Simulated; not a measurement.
# AlB (triplet): from Hartree-Fock to the top rungs at distance B1–Al2 = 2.517 Å, cc-pVDZ, part 2 of 2

Gaussian basis; cc-pVDZ, core rule «outside noble gas», up to 6 orbitals frozen. Earlier steps stand in the parts before.

### 10 CASSCF and NEVPT2, 4 electrons in 4 orbitals

Input file in.yaml:

```yaml
crystal:
  periodic: [false, false, false]
  atoms:
    - {symbol: B, position_ang: [0.000000, 0.000000, 0.000000]}
    - {symbol: Al, position_ang: [0.000000, 0.000000, 2.517000]}
basis:
  gaussian: {orbitals: cc-pVDZ}
magnetization: {spin_polarized: false, initial_magnetization: 2}
correlation: {method: sc_nevpt2, electrons: outside_noble_gas, active_space: {window: {electrons: 4, orbitals: 4}}}
```

Command:

```
dft run in.yaml --threads 1 --pin off --events-out ev --progress --plain --max-ram 2393MiB
```

The program printed (excerpt; [...] marks lines left out):

```text
Functional definition: HF
  name "HF"
  cite "Fock, Z. Phys. 61, 126 (1930) doi:10.1007/BF01340294"
  parent pbe
[...]
315 factors; integrals over basis functions are off by at most 9.6e-4 eV
[...]
mean field -7250.11709287 eV, -266.4368888571 hartree, gradient 1.7e-6 eV, S^2 2.000000; 14 other end points of the search recorded, 0 dependent functions left out
reference -7250.11709287 eV, -266.4368888571 hartree; 10, 8 occupied and 22, 24 virtual orbitals, 315 factors
state -7250.55616583 eV, -266.4530244906 hartree
state -7250.55616583 eV, -266.4530244906 hartree; corrected -7252.45591427 eV, -266.5228389584 hartree
state -7250.55437863 eV, -266.4529588122 hartree
state -7250.55437863 eV, -266.4529588122 hartree; corrected -7252.48458006 eV, -266.5238924067 hartree
state -7250.55437863 eV, -266.4529588122 hartree; corrected -7252.48458006 eV, -266.5238924067 hartree
state -7250.48928733 eV, -266.4505667514 hartree
state -7250.48928733 eV, -266.4505667514 hartree; corrected -7252.57769439 eV, -266.5273142952 hartree
state -7250.48928733 eV, -266.4505667514 hartree; corrected -7252.57769439 eV, -266.5273142952 hartree
the orbitals are reached from a further start. From the first start the search ends at -7250.55614184 eV, -266.4530236093 hartree
WARN: the results are in doubt because another end's mean lies 0.067 eV lower, and its corrected mean 0.122 eV higher
Total energy: -7252.57769439 eV, -266.5273142952 hartree
In doubt: another end's mean lies 0.067 eV lower, and its corrected mean 0.122 eV higher
```

It took 2.7 s on 1 thread of Arm Neoverse N1, shared host.

From the report: 16 determinants; active occupations 1.95, 1.00, 0.99, 0.05. Mind the lines of doubt at the end of the log.

### 11 CASSCF and MRCISD+Q, 6 electrons in 8 orbitals

Input file in.yaml:

```yaml
crystal:
  periodic: [false, false, false]
  atoms:
    - {symbol: B, position_ang: [0.000000, 0.000000, 0.000000]}
    - {symbol: Al, position_ang: [0.000000, 0.000000, 2.517000]}
basis:
  gaussian: {orbitals: cc-pVDZ}
magnetization: {spin_polarized: false, initial_magnetization: 2}
correlation: {method: fic_mrcisd_q, electrons: outside_noble_gas, active_space: {window: {electrons: 6, orbitals: 8}, shells: [{species: Al, l: s, shell: 3}, {species: Al, l: p, shell: 3}, {species: B, l: s, shell: 2}, {species: B, l: p, shell: 2}]}}
```

Same command.

The program printed (excerpt; [...] marks lines left out):

```text
Functional definition: HF
  name "HF"
  cite "Fock, Z. Phys. 61, 126 (1930) doi:10.1007/BF01340294"
  parent pbe
[...]
574 factors; integrals over basis functions are off by at most 2.0e-7 eV
[...]
mean field -7250.11710081 eV, -266.4368891487 hartree, gradient 1.7e-6 eV, S^2 2.000000; 14 other end points of the search recorded, 0 dependent functions left out
reference -7250.11710081 eV, -266.4368891487 hartree; 10, 8 occupied and 22, 24 virtual orbitals, 574 factors
state -7251.86897074 eV, -266.5012691814 hartree
contracted CI cycle   1: correlation 0.00000000 eV, 0.0000000000 hartree, residual 7.48e0 eV
contracted CI cycle   2: correlation -1.59269672 eV, -0.0585305248 hartree, residual 1.74e0 eV
contracted CI cycle   3: correlation -1.66437154 eV, -0.0611645260 hartree, residual 3.68e-1 eV
contracted CI cycle   4: correlation -1.66768994 eV, -0.0612864749 hartree, residual 8.61e-2 eV
contracted CI cycle   5: correlation -1.66787287 eV, -0.0612931976 hartree, residual 2.24e-2 eV
contracted CI cycle   6: correlation -1.66788511 eV, -0.0612936474 hartree, residual 5.48e-3 eV
contracted CI cycle   7: correlation -1.66788585 eV, -0.0612936746 hartree, residual 1.41e-3 eV
contracted CI cycle   8: correlation -1.66788590 eV, -0.0612936764 hartree, residual 3.66e-4 eV
state -7251.86897074 eV, -266.5012691814 hartree; corrected -7253.62959717 eV, -266.5659710092 hartree
Total energy: -7253.62959717 eV, -266.5659710092 hartree
Checks for a lower state left out: starts, orbital_swaps
```

Wall time 5.5 s (1 thread of Arm Neoverse N1, shared host).

From the report: 784 determinants; active occupations 1.94, 1.88, 1.00, 0.97, 0.06, 0.06, 0.05, 0.04.

### 12 CASSCF and NEVPT2, 6 electrons in 8 orbitals

Input file in.yaml:

```yaml
crystal:
  periodic: [false, false, false]
  atoms:
    - {symbol: B, position_ang: [0.000000, 0.000000, 0.000000]}
    - {symbol: Al, position_ang: [0.000000, 0.000000, 2.517000]}
basis:
  gaussian: {orbitals: cc-pVDZ}
magnetization: {spin_polarized: false, initial_magnetization: 2}
correlation: {method: sc_nevpt2, electrons: outside_noble_gas, active_space: {window: {electrons: 6, orbitals: 8}, shells: [{species: Al, l: s, shell: 3}, {species: Al, l: p, shell: 3}, {species: B, l: s, shell: 2}, {species: B, l: p, shell: 2}]}}
```

Launched as before.

The program printed (excerpt; [...] marks lines left out):

```text
Functional definition: HF
  name "HF"
  cite "Fock, Z. Phys. 61, 126 (1930) doi:10.1007/BF01340294"
  parent pbe
[...]
574 factors; integrals over basis functions are off by at most 2.0e-7 eV
[...]
mean field -7250.11710081 eV, -266.4368891487 hartree, gradient 1.7e-6 eV, S^2 2.000000; 14 other end points of the search recorded, 0 dependent functions left out
reference -7250.11710081 eV, -266.4368891487 hartree; 10, 8 occupied and 22, 24 virtual orbitals, 574 factors
state -7251.86897074 eV, -266.5012691814 hartree
state -7251.86897074 eV, -266.5012691814 hartree; corrected -7253.16050380 eV, -266.5487321458 hartree
Total energy: -7253.16050380 eV, -266.5487321458 hartree
Checks for a lower state left out: starts, orbital_swaps
```

Wall time 4.2 s (1 thread of Arm Neoverse N1, shared host).

From the report: 784 determinants; active occupations 1.94, 1.88, 1.00, 0.97, 0.06, 0.06, 0.05, 0.04.

### 13 Full CI

Input file in.yaml:

```yaml
crystal:
  periodic: [false, false, false]
  atoms:
    - {symbol: B, position_ang: [0.000000, 0.000000, 0.000000]}
    - {symbol: Al, position_ang: [0.000000, 0.000000, 2.517000]}
basis:
  gaussian: {orbitals: cc-pVDZ}
magnetization: {spin_polarized: false, initial_magnetization: 2}
correlation: {method: fci, electrons: outside_noble_gas}
```

Launched as before.

The program printed (excerpt; [...] marks lines left out):

```text
Functional definition: HF
  name "HF"
  cite "Fock, Z. Phys. 61, 126 (1930) doi:10.1007/BF01340294"
  parent pbe
[...]
574 factors; integrals over basis functions are off by at most 2.0e-7 eV
[...]
mean field -7250.11710081 eV, -266.4368891487 hartree, gradient 1.7e-6 eV, S^2 2.000000; 14 other end points of the search recorded, 0 dependent functions left out
[...]
determinant -7250.11710081 eV, -266.4368891487 hartree, with singles and doubles -7253.41694284 eV, -266.5581561069 hartree
determinant -7249.34390468 eV, -266.4084747154 hartree, with singles and doubles -7252.99706024 eV, -266.5427257057 hartree
determinant -7248.36415744 eV, -266.3724696682 hartree, with singles and doubles -7251.68099930 eV, -266.4943613585 hartree
determinant -7250.11710081 eV, -266.4368891487 hartree, with singles and doubles -7253.41672080 eV, -266.5581479470 hartree
determinant -7249.34390468 eV, -266.4084747154 hartree, with singles and doubles -7252.99684644 eV, -266.5427178489 hartree
6 core orbitals not correlated: weight in the atoms' cores, before any rotation towards them, 1.000 or more for the frozen orbitals, at most 0.000 for the correlated occupied ones
reference -7250.11710081 eV, -266.4368891487 hartree; 4, 2 occupied and 22, 24 virtual orbitals, 574 factors
state -7253.62115005 eV, -266.5656605833 hartree
Total energy: -7253.62115005 eV, -266.5656605833 hartree
```

Run time: 34 s. Hardware: 1 thread of Arm Neoverse N1, shared host; peak memory 0.25 GiB.

From the report: 1,689,856 determinants, symmetry B2.

### 14 Natural occupations

Natural occupations of the FCI state about the gap (report; correlated orbitals 1 to 10): 1.913, 1.853, 0.983, 0.959, 0.072, 0.055, 0.047, 0.045, 0.011, 0.010. The count of effectively unpaired electrons, Σ n²(2 − n)², is 2.15; a single determinant of this spin has 2.

### 15 Misses and costs

The yardstick is full CI for this spin, exact in this basis with these frozen cores. Rows without a time come out of other runs: HF, MP2 and CCSD of CCSD(T), CCSDT of CCSDT(Q), CASSCF and MRCISD of the multireference runs.

Differences are taken before rounding.

```
          method  energy from the lowest RHF (kcal/mol)  from FCI (kcal/mol)   time
             RHF                                   0.00               +80.81       
             UHF                                  -2.60               +78.20       
            RMP2                                 -53.76               +27.05       
            UMP2                                 -53.68               +27.13       
            CISD                                 -72.11                +8.70  1.8 s
           RCCSD                                 -76.09                +4.71       
           UCCSD                                 -76.26                +4.55       
        RCCSD(T)                                 -79.23                +1.57  3.5 s
        UCCSD(T)                                 -79.24                +1.57  4.4 s
         BCCD(T)                                 -79.36                +1.44  3.9 s
          RCCSDT                                 -80.56                +0.24       
          UCCSDT                                 -80.58                +0.23       
       RCCSDT(Q)                                 -80.76                +0.04  9.5 s
       UCCSDT(Q)                                 -80.78                +0.02   11 s
  CASSCF valence                                 -40.40               +40.41       
  NEVPT2 valence                                 -70.18               +10.62  4.2 s
  MRCISD valence                                 -78.86                +1.94       
MRCISD+Q valence                                 -81.00                -0.19  5.5 s
             FCI                                 -80.81                    0   34 s
```

Among the levels timed on like hardware and quicker than the yardstick, those that no quicker one beats, quickest first: CISD (1.8 s, +8.70 kcal/mol); RCCSD(T) (3.5 s, +1.57 kcal/mol); BCCD(T) (3.9 s, +1.44 kcal/mol); MRCISD+Q valence (5.5 s, -0.19 kcal/mol); RCCSDT(Q) (9.5 s, +0.04 kcal/mol); UCCSDT(Q) (11 s, +0.02 kcal/mol).

Left out of the table: CASSCF pair, NEVPT2 pair, MRCISD pair, MRCISD+Q pair (the active space lost an orbital or holds another state than full CI finds).

### 16 Results

This closing draws on all 2 parts.

| quantity | value |
| --- | --- |
| FCI below the RHF energy | -3.5041 eV |
| RMP2 from FCI | +27.05 kcal/mol |
| UMP2 from FCI | +27.13 kcal/mol |
| RCCSD from FCI | +4.71 kcal/mol |
| RCCSD(T) from FCI | +1.57 kcal/mol |
| UCCSD(T) from FCI | +1.57 kcal/mol |
| RCCSDT(Q) from FCI | +0.04 kcal/mol |
| UCCSDT(Q) from FCI | +0.02 kcal/mol |
| NEVPT2 valence from FCI | +10.62 kcal/mol |
| MRCISD+Q valence from FCI | -0.19 kcal/mol |
| levels within 1 kcal/mol (43 meV) | RCCSDT, UCCSDT, RCCSDT(Q), UCCSDT(Q), MRCISD+Q valence |
| T1 diagnostic | 0.062 |
| effectively unpaired electrons | 2.15 |

**Reading.** RCCSD(T) misses by +1.57 kcal/mol, 1.9 % of the correlation energy. MRCISD+Q valence falls below full CI: the +Q correction isn't variational, and the cores differ from full CI's. The occupations are near whole numbers, but T1 = 0.062 shows that the orbitals relax strongly. Of the multireference levels listed MRCISD+Q valence comes nearest in total energy (-0.19 kcal/mol), which doesn't show that its space is the better one. These misses are within one basis, not against nature; the frozen cores of restricted and unrestricted runs differ, which can shift their rows.

UCCSDT(Q) reaches 0.02 kcal/mol from the reference in 11 s, where FCI took 34 s; the quickest level in the cost chart, CISD, takes 1.8 s and misses by 8.70 kcal/mol.
